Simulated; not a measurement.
# BeO: computed property card

BeO:
```yaml
crystal:
  lattice:
    - [2.68559, 0.00000, 0.00000]
    - [-1.34280, 2.32579, 0.00000]
    - [0.00000, 0.00000, 4.35919]
  atoms:
    - { symbol: Be, position: [0.33333, 0.66667, 0.99982] }
    - { symbol: Be, position: [0.66667, 0.33333, 0.49982] }
    - { symbol: O, position: [0.33333, 0.66667, 0.37768] }
    - { symbol: O, position: [0.66667, 0.33333, 0.87768] }
```

Space group P6_3mc (No. 186), wurtzite; conventional cell a = b = 2.6856 Å, c = 4.3592 Å, α = β = 90.00°, γ = 120.00°.

Method: the unnamed program at the HSE06 level (PAW). The cell and atoms are relaxed at this level. Other levels are named where they apply.

### Cell and energy

```
Item                  Value
---------------  ----------
Volume per atom     6.81 Å³
Density          3.05 g/cm³
```

### Electronic structure

```
Item                               Result
-----------------------  ----------------
Band gap                 9.64 eV (direct)
Valence-band maximum                 at Γ
Conduction-band minimum              at Γ
```

### Mechanics

```
Item                                 Result
----------------------------------  -------
Bulk modulus (Birch–Murnaghan fit)  228 GPa
Pressure derivative B′                  3.7
```

### Charges

```
Quantity                    Result
-------------  -------------------
Bader charges  Be +1.75, O -1.75 e
```

Measured values beside these (the calculation is for a static lattice, so differences also hold thermal and zero-point effects unless the basis says static lattice):

| quantity | measured | HSE06 | basis and source |
|---|---|---|---|
| gap (eV) | 11.29 | 9.64 | Γ/Γ; static lattice; as given in Anna Miglio, Véronique Brousseau-Couture, Emile Godbout et al., npj Computational Materials (2020), arXiv:2011.12765 |

The HSE06 relaxation kept the symmetry of its start. The hybrid was solved on a coarse mesh, the path and, where they were found, the r²SCAN edge points; its band edges are the extreme levels among these.

Potentials: the earlier of the program's two PAW sets. The files were generated under PBE; for other functionals the program regenerates the frozen cores, and for LDA and PBEsol the local potential too.
